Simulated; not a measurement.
# AlSi (doublet): PBE, r2SCAN, PBE0, B3LYP, wB97M-V, HSE06, B2PLYP over vertical spin and charge gaps, cc-pVTZ

Aim: run AlSi (doublet) with these functionals over vertical spin and charge gaps, and hold them against the top wave-function level at the same points.

The runs use an electronic-structure code, Gaussian basis; cc-pVTZ, all electrons in the functionals, frozen cores in the correlation of double hybrids and RPA.

To be run: PBE, r2SCAN, PBE0, B3LYP, wB97M-V, HSE06, B2PLYP, at charge 0, doublet; charge 0, quartet; charge 1, singlet; charge 1, triplet (not every functional at every point).

15 further runs of the same task are left out: 2 for a known fault of the program, 5 that didn't finish, 8 set aside as unsound or not needed. Runs told in other sessions of the task aren't counted.

## 1. The geometry

The geometry is a PBE0/def2-TZVP stationary point (not a proven minimum).

2 atoms, charge 0, spin multiplicity 2.

Atoms are counted from 1 here; the program's logs count them from 0.

Bond lengths: Si1–Al2 2.398 Å.

Coordinates:

| atom | x (Å) | y (Å) | z (Å) |
| --- | --- | --- | --- |
| Si1 | 0.00000 | 0.00000 | 0.00000 |
| Al2 | 0.00000 | 0.00000 | 2.39769 |

No dispersion term is added; wB97M-V holds VV10 nonlocal correlation. B3LYP takes the VWN-RPA correlation. HSE06 is the plane-wave form.

The geometry shown and the zero of energy belong to the point charge 0, doublet. The yardstick, UCCSD(T), and other wave-function levels (R restricted, U unrestricted, valence and pair active spaces) come from earlier runs.

## 2. PBE, charge 0, doublet

Input file in.yaml:

```yaml
crystal:
  periodic: [false, false, false]
  atoms:
    - {symbol: Si, position_ang: [0.000000, 0.000000, 0.000000]}
    - {symbol: Al, position_ang: [0.000000, 0.000000, 2.397686]}
basis:
  gaussian: {orbitals: cc-pVTZ}
magnetization: {spin_polarized: true, initial_magnetization: 1}
hamiltonian: {xc: {name: PBE}}
output: {orbitals: {seedname: orbitals}}
```

Command:

```bash
dft run in.yaml --threads 1 --pin off --events-out ev --progress --plain --max-ram 2393MiB
```

Standard output (excerpt; [...] marks lines left out):

```text
Functional definition: PBE
  name "PBE"
  cite "Perdew, Burke & Ernzerhof, Phys. Rev. Lett. 77, 3865 (1996) doi:10.1103/PhysRevLett.77.3865"
  parent pbe
[...]
548 factors; their error is unknown
[...]
mean field -14464.13590244 eV, -531.5471902711 hartree, gradient 6.7e-6 eV, S^2 1.772448; 12 other end points of the search recorded, 0 dependent functions left out
reference -14464.13593088 eV, -531.5471913164 hartree; 14, 13 occupied and 54, 55 virtual orbitals, 548 factors
Total energy: -14464.13593088 eV, -531.5471913164 hartree
```

It took 9.5 s on 1 thread of AMD EPYC 7B13, shared host.

From the report: ⟨S²⟩ of the determinant 1.772 (pure doublet: 0.75). The determinant of PBE (⟨S²⟩ 1.77) is far from a pure spin state, so its energy mixes those of several spin states; that is harmless only where they are near-degenerate.

## 3. PBE, charge 0, quartet

in.yaml: that of step 2 with these lines changed.

```diff
@@ -7,3 +7,3 @@
   gaussian: {orbitals: cc-pVTZ}
-magnetization: {spin_polarized: true, initial_magnetization: 1}
+magnetization: {spin_polarized: true, initial_magnetization: 3}
 hamiltonian: {xc: {name: PBE}}
```

Launched as before.

Standard output (excerpt; [...] marks lines left out):

```text
Functional definition: PBE
  name "PBE"
  cite "Perdew, Burke & Ernzerhof, Phys. Rev. Lett. 77, 3865 (1996) doi:10.1103/PhysRevLett.77.3865"
  parent pbe
[...]
548 factors; their error is unknown
[...]
mean field -14464.41100033 eV, -531.5572999323 hartree, gradient 2.2e-5 eV, S^2 3.751580; 0 other end points of the search recorded, 0 dependent functions left out
reference -14464.41103095 eV, -531.5573010575 hartree; 15, 12 occupied and 53, 56 virtual orbitals, 548 factors
Total energy: -14464.41103095 eV, -531.5573010575 hartree
```

Run time: 1.3 s. Hardware: 1 thread of AMD EPYC 7B13, shared host.

From the report: ⟨S²⟩ of the determinant 3.752 (pure quartet: 3.75).

From charge 0, doublet: -26.5 kJ/mol.

## 4. PBE, charge 1, singlet

in.yaml: that of step 3 with these lines changed.

```diff
@@ -7,3 +7,4 @@
   gaussian: {orbitals: cc-pVTZ}
-magnetization: {spin_polarized: true, initial_magnetization: 3}
+total_charge: 1
+magnetization: {spin_polarized: true, initial_magnetization: 0}
 hamiltonian: {xc: {name: PBE}}
```

The command is unchanged.

Standard output (excerpt; [...] marks lines left out):

```text
Functional definition: PBE
  name "PBE"
  cite "Perdew, Burke & Ernzerhof, Phys. Rev. Lett. 77, 3865 (1996) doi:10.1103/PhysRevLett.77.3865"
  parent pbe
[...]
548 factors; their error is unknown
[...]
mean field -14456.51945959 eV, -531.2672911593 hartree, gradient 7.9e-6 eV, S^2 1.010258; 15 other end points of the search recorded, 0 dependent functions left out
reference -14456.51949074 eV, -531.2672923040 hartree; 13, 13 occupied and 55, 55 virtual orbitals, 548 factors
Total energy: -14456.51949074 eV, -531.2672923040 hartree
```

It took 12 s on 1 thread of AMD EPYC 7B13, shared host.

From the report: ⟨S²⟩ of the determinant 1.010 (pure singlet: 0.00). The determinant of PBE (⟨S²⟩ 1.01) is far from a pure spin state, so its energy mixes those of several spin states; that is harmless only where they are near-degenerate.

From charge 0, doublet: +734.9 kJ/mol.

## 5. PBE, charge 1, triplet

in.yaml: that of step 4 with these lines changed.

```diff
@@ -8,3 +8,3 @@
 total_charge: 1
-magnetization: {spin_polarized: true, initial_magnetization: 0}
+magnetization: {spin_polarized: true, initial_magnetization: 2}
 hamiltonian: {xc: {name: PBE}}
```

Same command.

Standard output (excerpt; [...] marks lines left out):

```text
Functional definition: PBE
  name "PBE"
  cite "Perdew, Burke & Ernzerhof, Phys. Rev. Lett. 77, 3865 (1996) doi:10.1103/PhysRevLett.77.3865"
  parent pbe
[...]
548 factors; their error is unknown
[...]
mean field -14456.73675862 eV, -531.2752767512 hartree, gradient 4.9e-6 eV, S^2 2.015895; 4 other end points of the search recorded, 0 dependent functions left out
reference -14456.73679158 eV, -531.2752779623 hartree; 14, 12 occupied and 54, 56 virtual orbitals, 548 factors
Total energy: -14456.73679158 eV, -531.2752779623 hartree
```

Wall time 3.6 s (1 thread of AMD EPYC 7B13, shared host).

From the report: ⟨S²⟩ of the determinant 2.016 (pure triplet: 2.00).

From charge 0, doublet: +713.9 kJ/mol.

## 6. r2SCAN, charge 0, doublet

Input file in.yaml:

```yaml
crystal:
  periodic: [false, false, false]
  atoms:
    - {symbol: Si, position_ang: [0.000000, 0.000000, 0.000000]}
    - {symbol: Al, position_ang: [0.000000, 0.000000, 2.397686]}
basis:
  gaussian: {orbitals: cc-pVTZ}
magnetization: {spin_polarized: true, initial_magnetization: 1}
hamiltonian: {xc: {name: r2SCAN}}
output: {forces: true}
```

The command is unchanged.

Standard output (excerpt; [...] marks lines left out):

```text
Functional definition: r2SCAN
  name "r2SCAN"
  cite "Furness, Kaplan, Ning, Perdew & Sun, J. Phys. Chem. Lett. 11, 8208 (2020) doi:10.1021/acs.jpclett.0c02405"
  cite "Furness, Kaplan, Ning, Perdew & Sun, J. Phys. Chem. Lett. 11, 9248 (2020) doi:10.1021/acs.jpclett.0c03077"
  parent r2scan
[...]
548 factors; their error is unknown
[...]
mean field -14470.31046690 eV, -531.7741013299 hartree, gradient 7.2e-6 eV, S^2 1.800132; 11 other end points of the search recorded, 0 dependent functions left out
[...]
reference -14470.31047952 eV, -531.7741017936 hartree; 14, 13 occupied and 54, 55 virtual orbitals, 548 factors
Total energy: -14470.31047952 eV, -531.7741017936 hartree
Atom 0 at     0.000000     0.000000     0.000000 Å, force     0.000000    -0.000000    -0.000806 eV/Å
Atom 1 at     0.000000     0.000000     2.397686 Å, force     0.000000     0.000000     0.000806 eV/Å
Dipole moment:    -0.000000    -0.000000     0.278577 e Å
```

Run time: 26 s. Hardware: 1 thread of AMD EPYC 7B13, shared host.

From the report: ⟨S²⟩ of the determinant 1.800 (pure doublet: 0.75). The determinant of r2SCAN (⟨S²⟩ 1.80) is far from a pure spin state, so its energy mixes those of several spin states; that is harmless only where they are near-degenerate.

## 7. r2SCAN, charge 0, quartet

in.yaml: that of step 6 with these lines changed.

```diff
@@ -7,3 +7,3 @@
   gaussian: {orbitals: cc-pVTZ}
-magnetization: {spin_polarized: true, initial_magnetization: 1}
+magnetization: {spin_polarized: true, initial_magnetization: 3}
 hamiltonian: {xc: {name: r2SCAN}}
```

Launched as before.

Standard output (excerpt; [...] marks lines left out):

```text
Functional definition: r2SCAN
  name "r2SCAN"
  cite "Furness, Kaplan, Ning, Perdew & Sun, J. Phys. Chem. Lett. 11, 8208 (2020) doi:10.1021/acs.jpclett.0c02405"
  cite "Furness, Kaplan, Ning, Perdew & Sun, J. Phys. Chem. Lett. 11, 9248 (2020) doi:10.1021/acs.jpclett.0c03077"
  parent r2scan
[...]
548 factors; their error is unknown
[...]
mean field -14470.49771037 eV, -531.7809824004 hartree, gradient 3.7e-5 eV, S^2 3.753983; 0 other end points of the search recorded, 0 dependent functions left out
[...]
reference -14470.49772259 eV, -531.7809828496 hartree; 15, 12 occupied and 53, 56 virtual orbitals, 548 factors
Total energy: -14470.49772259 eV, -531.7809828496 hartree
Atom 0 at     0.000000     0.000000     0.000000 Å, force    -0.000000     0.000000    -0.180200 eV/Å
Atom 1 at     0.000000     0.000000     2.397686 Å, force     0.000000    -0.000000     0.180200 eV/Å
Dipole moment:    -0.000000    -0.000000     0.268876 e Å
```

Run time: 3.9 s. Hardware: 1 thread of AMD EPYC 7B13, shared host.

From the report: ⟨S²⟩ of the determinant 3.754 (pure quartet: 3.75).

From charge 0, doublet: -18.1 kJ/mol.

## 8. r2SCAN, charge 1, singlet

in.yaml: that of step 7 with these lines changed.

```diff
@@ -7,3 +7,4 @@
   gaussian: {orbitals: cc-pVTZ}
-magnetization: {spin_polarized: true, initial_magnetization: 3}
+total_charge: 1
+magnetization: {spin_polarized: true, initial_magnetization: 0}
 hamiltonian: {xc: {name: r2SCAN}}
```

The command is unchanged.

Standard output (excerpt; [...] marks lines left out):

```text
Functional definition: r2SCAN
  name "r2SCAN"
  cite "Furness, Kaplan, Ning, Perdew & Sun, J. Phys. Chem. Lett. 11, 8208 (2020) doi:10.1021/acs.jpclett.0c02405"
  cite "Furness, Kaplan, Ning, Perdew & Sun, J. Phys. Chem. Lett. 11, 9248 (2020) doi:10.1021/acs.jpclett.0c03077"
  parent r2scan
[...]
548 factors; their error is unknown
[...]
mean field -14462.54717977 eV, -531.4888057898 hartree, gradient 6.2e-6 eV, S^2 1.021761; 14 other end points of the search recorded, 0 dependent functions left out
[...]
reference -14462.54719363 eV, -531.4888062995 hartree; 13, 13 occupied and 55, 55 virtual orbitals, 548 factors
Total energy: -14462.54719363 eV, -531.4888062995 hartree
Atom 0 at     0.000000     0.000000     0.000000 Å, force     0.000000    -0.000000     0.009244 eV/Å
Atom 1 at     0.000000     0.000000     2.397686 Å, force    -0.000000     0.000000    -0.009244 eV/Å
Dipole moment:    -0.000000    -0.000000     0.529989 e Å
```

Run time: 29 s. Hardware: 1 thread of AMD EPYC 7B13, shared host.

From the report: ⟨S²⟩ of the determinant 1.022 (pure singlet: 0.00). The determinant of r2SCAN (⟨S²⟩ 1.02) is far from a pure spin state, so its energy mixes those of several spin states; that is harmless only where they are near-degenerate.

From charge 0, doublet: +749.0 kJ/mol.

## 9. r2SCAN, charge 1, triplet

in.yaml: that of step 8 with these lines changed.

```diff
@@ -8,4 +8,3 @@
 total_charge: 1
-magnetization: {spin_polarized: true, initial_magnetization: 0}
+magnetization: {spin_polarized: true, initial_magnetization: 2}
 hamiltonian: {xc: {name: r2SCAN}}
-output: {forces: true}
```

Launched as before.

Standard output (excerpt; [...] marks lines left out):

```text
Functional definition: r2SCAN
  name "r2SCAN"
  cite "Furness, Kaplan, Ning, Perdew & Sun, J. Phys. Chem. Lett. 11, 8208 (2020) doi:10.1021/acs.jpclett.0c02405"
  cite "Furness, Kaplan, Ning, Perdew & Sun, J. Phys. Chem. Lett. 11, 9248 (2020) doi:10.1021/acs.jpclett.0c03077"
  parent r2scan
[...]
548 factors; their error is unknown
[...]
mean field -14462.71465094 eV, -531.4949602419 hartree, gradient 8.7e-6 eV, S^2 2.039488; 6 other end points of the search recorded, 0 dependent functions left out
reference -14462.71466510 eV, -531.4949607622 hartree; 14, 12 occupied and 54, 56 virtual orbitals, 548 factors
Total energy: -14462.71466510 eV, -531.4949607622 hartree
```

Wall time 10 s (1 thread of AMD EPYC 7B13, shared host).

From the report: ⟨S²⟩ of the determinant 2.039 (pure triplet: 2.00).

From charge 0, doublet: +732.9 kJ/mol.

## 10. PBE0, charge 0, doublet

Input file in.yaml:

```yaml
crystal:
  periodic: [false, false, false]
  atoms:
    - {symbol: Si, position_ang: [0.000000, 0.000000, 0.000000]}
    - {symbol: Al, position_ang: [0.000000, 0.000000, 2.397686]}
basis:
  gaussian: {orbitals: cc-pVTZ}
magnetization: {spin_polarized: true, initial_magnetization: 1}
hamiltonian: {xc: {name: PBE0}}
output: {forces: true, orbitals: {seedname: orbitals}}
```

The command is unchanged.

Standard output (excerpt; [...] marks lines left out):

```text
Functional definition: PBE0
  name "PBE0"
  cite "Adamo & Barone, J. Chem. Phys. 110, 6158 (1999) doi:10.1063/1.478522"
  cite "Perdew, Burke & Ernzerhof, Phys. Rev. Lett. 77, 3865 (1996) doi:10.1103/PhysRevLett.77.3865"
  parent pbe
[...]
569 factors; their error is unknown
[...]
mean field -14465.39680516 eV, -531.5935275916 hartree, gradient 8.4e-6 eV, S^2 1.785158; 7 other end points of the search recorded, 0 dependent functions left out
[...]
reference -14465.39682672 eV, -531.5935283838 hartree; 14, 13 occupied and 54, 55 virtual orbitals, 569 factors
Total energy: -14465.39682672 eV, -531.5935283838 hartree
Atom 0 at     0.000000     0.000000     0.000000 Å, force     0.000000    -0.000000    -0.039605 eV/Å
Atom 1 at     0.000000     0.000000     2.397686 Å, force    -0.000000     0.000000     0.039605 eV/Å
Dipole moment:    -0.000000    -0.000000     0.296083 e Å
```

It took 9.5 s on 1 thread of AMD EPYC 7B13, shared host.

From the report: ⟨S²⟩ of the determinant 1.785 (pure doublet: 0.75). The determinant of PBE0 (⟨S²⟩ 1.79) is far from a pure spin state, so its energy mixes those of several spin states; that is harmless only where they are near-degenerate.

## 11. PBE0, charge 0, quartet

in.yaml: that of step 10 with these lines changed.

```diff
@@ -7,3 +7,3 @@
   gaussian: {orbitals: cc-pVTZ}
-magnetization: {spin_polarized: true, initial_magnetization: 1}
+magnetization: {spin_polarized: true, initial_magnetization: 3}
 hamiltonian: {xc: {name: PBE0}}
```

The command is unchanged.

Standard output (excerpt; [...] marks lines left out):

```text
Functional definition: PBE0
  name "PBE0"
  cite "Adamo & Barone, J. Chem. Phys. 110, 6158 (1999) doi:10.1063/1.478522"
  cite "Perdew, Burke & Ernzerhof, Phys. Rev. Lett. 77, 3865 (1996) doi:10.1103/PhysRevLett.77.3865"
  parent pbe
[...]
569 factors; their error is unknown
[...]
mean field -14465.64595101 eV, -531.6026835325 hartree, gradient 6.3e-5 eV, S^2 3.753816; 0 other end points of the search recorded, 0 dependent functions left out
[...]
reference -14465.64597413 eV, -531.6026843822 hartree; 15, 12 occupied and 53, 56 virtual orbitals, 569 factors
Total energy: -14465.64597413 eV, -531.6026843822 hartree
Atom 0 at     0.000000     0.000000     0.000000 Å, force     0.000000    -0.000000    -0.177361 eV/Å
Atom 1 at     0.000000     0.000000     2.397686 Å, force     0.000000     0.000000     0.177361 eV/Å
Dipole moment:    -0.000000    -0.000000     0.269186 e Å
```

Run time: 1.6 s. Hardware: 1 thread of AMD EPYC 7B13, shared host.

From the report: ⟨S²⟩ of the determinant 3.754 (pure quartet: 3.75).

From charge 0, doublet: -24.0 kJ/mol.

## 12. PBE0, charge 1, singlet

in.yaml: that of step 11 with these lines changed.

```diff
@@ -7,3 +7,4 @@
   gaussian: {orbitals: cc-pVTZ}
-magnetization: {spin_polarized: true, initial_magnetization: 3}
+total_charge: 1
+magnetization: {spin_polarized: true, initial_magnetization: 0}
 hamiltonian: {xc: {name: PBE0}}
```

Same command.

Standard output (excerpt; [...] marks lines left out):

```text
Functional definition: PBE0
  name "PBE0"
  cite "Adamo & Barone, J. Chem. Phys. 110, 6158 (1999) doi:10.1063/1.478522"
  cite "Perdew, Burke & Ernzerhof, Phys. Rev. Lett. 77, 3865 (1996) doi:10.1103/PhysRevLett.77.3865"
  parent pbe
[...]
569 factors; their error is unknown
[...]
mean field -14457.67713947 eV, -531.3098351101 hartree, gradient 9.5e-6 eV, S^2 1.052343; 16 other end points of the search recorded, 0 dependent functions left out
[...]
reference -14457.67716260 eV, -531.3098359599 hartree; 13, 13 occupied and 55, 55 virtual orbitals, 569 factors
Total energy: -14457.67716260 eV, -531.3098359599 hartree
Atom 0 at     0.000000     0.000000     0.000000 Å, force     0.000000    -0.000000    -1.206502 eV/Å
Atom 1 at     0.000000     0.000000     2.397686 Å, force    -0.000000     0.000000     1.206502 eV/Å
Dipole moment:     0.102879    -0.100808     0.362011 e Å
```

It took 16 s on 1 thread of AMD EPYC 7B13, shared host.

From the report: ⟨S²⟩ of the determinant 1.052 (pure singlet: 0.00). The determinant of PBE0 (⟨S²⟩ 1.05) is far from a pure spin state, so its energy mixes those of several spin states; that is harmless only where they are near-degenerate.

From charge 0, doublet: +744.8 kJ/mol.

(Continued in part 2 of 3.)
